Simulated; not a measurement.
## Rock-salt SnTe (cubic form, which distorts at low temperature): properties by level of theory

Reference values: lattice constant a 6.316 Å (measured, room temperature, not corrected to a static lattice; as tabulated in Maiti et al. (2022), arXiv:2109.01420); bulk modulus 37.8 GPa (measured, temperature not stated, not corrected to a static lattice; as tabulated in Toher et al. (2017), arXiv:1611.05714); band gap 0.3 eV (measured, 4 K, zero-point motion not removed, bulk gap, ARPES or transport; rounded; as tabulated in Ando (2013), arXiv:1304.5693); formation enthalpy -0.315 ± 0.004 eV/atom (measured, 298 K, copied from a table, unchecked, no zero-point or thermal correction; as tabulated in Wang et al. (2021), doi:10.1038/s41598-021-94550-5).

```tsv
level (code)	equilibrium lattice constant a (Å)	bulk modulus B0 (GPa)	band gap (eV)	formation enthalpy (eV/atom)
LDA	6.235	[?]	0.00	-0.272
PBE	6.410	40.0	0.00	-0.308
HSE06-D3(BJ)	6.236	49.0	0.01	-0.306
```

Task: Fill in the missing entries.

Result: 
- LDA, bulk modulus B0 (GPa): 50.6

Differences from the reference values (errors of the level alone only where the reference is corrected to a static lattice):

| level | lattice constant a (%) | bulk modulus (%) | formation enthalpy (eV/atom) |
|---|---|---|---|
| LDA | -1.28 | +34 | +0.043 |
| PBE | +1.49 | +5.8 | +0.007 |
| HSE06-D3(BJ) | -1.27 | +30 | +0.009 |

Nearest: lattice constant a, not ranked (reference at room or unstated temperature); bulk modulus, not ranked (reference at room or unstated temperature); formation enthalpy, not ranked (one source).

Computed values are for a static lattice. Spin–orbit coupling is included only where a level's name says +SOC; with heavier elements it mostly lowers gaps and can invert bands. In SnTe, whose band edges are inverted at L, it instead opens a gap where the bands would otherwise cross, so the gaps here without it can't be set against the measured one. A gap of zero means that the bands touch or overlap; how far they overlap is not shown.  LDA, PBE, HSE06-D3(BJ): symmetry holds this phase in the static calculation, where it need not be a minimum. The LDA and PBE band gaps are at the measured cell, the HSE06-D3(BJ) gap at the level's own relaxed cell. The HSE06-D3(BJ) gap was read only on the k mesh and some added points, so the bands may still touch between them. Cutoffs and k meshes differ between the levels. The program's density-functional and Hartree–Fock values are scalar-relativistic unless marked +SOC, with PAW data made under PBE.

Caveats: symmetry holds this phase in the static calculation, where it need not be a minimum (LDA, PBE, HSE06-D3(BJ)). The program's density-functional and Hartree–Fock values are scalar-relativistic unless marked +SOC, with PAW data made under PBE.

Differences are worked out from the printed values.

The computed numbers hold no vibrational or temperature effects.
